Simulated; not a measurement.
2H WSe₂ was calculated with PBE (PAW).

Numerical settings: plane-wave cutoff 520 eV, 12×12×4 k mesh (along the axes of the cell as run), Fermi–Dirac smearing 0.01 eV, no spin polarisation, scalar-relativistic PAW data made under PBE.

Properties against volume:

Shape and atoms are relaxed at each volume.

| V (Å³/atom) | P (GPa) | direct gap at Γ (eV) | smallest gap on the k mesh (eV) | c (Å) |
|---|---|---|---|---|
| 23.082 | 0.17 | 2.887 | 1.396 | 14.520 |
| 23.563 | 0.07 | 2.925 | 1.430 | 14.812 |
| 24.044 | 0.01 | 2.959 | 1.461 | 15.107 |
| 24.525 | 0.00 | 2.991 | 1.490 | 15.406 |
| 25.006 | -0.04 | 3.021 | 1.513 | 15.707 |

The fundamental gap (1.45 eV at the equilibrium volume, with added k points) lies elsewhere than Γ–Γ.

Measured, for comparison: band gap 1.2 eV (room temperature, not corrected to a static lattice, bulk 2H; as tabulated in Bastos et al. (2019), arXiv:1903.08112).

Note: for a layered or molecular solid the relaxed cell lies over 5 % above the published volume, where the minimum can be shallow; the cell comes from a level without a dispersion term, which matters for the spacing of layers, chains or molecules.

Spin–orbit coupling is not included.

The program is a code for electronic structure.
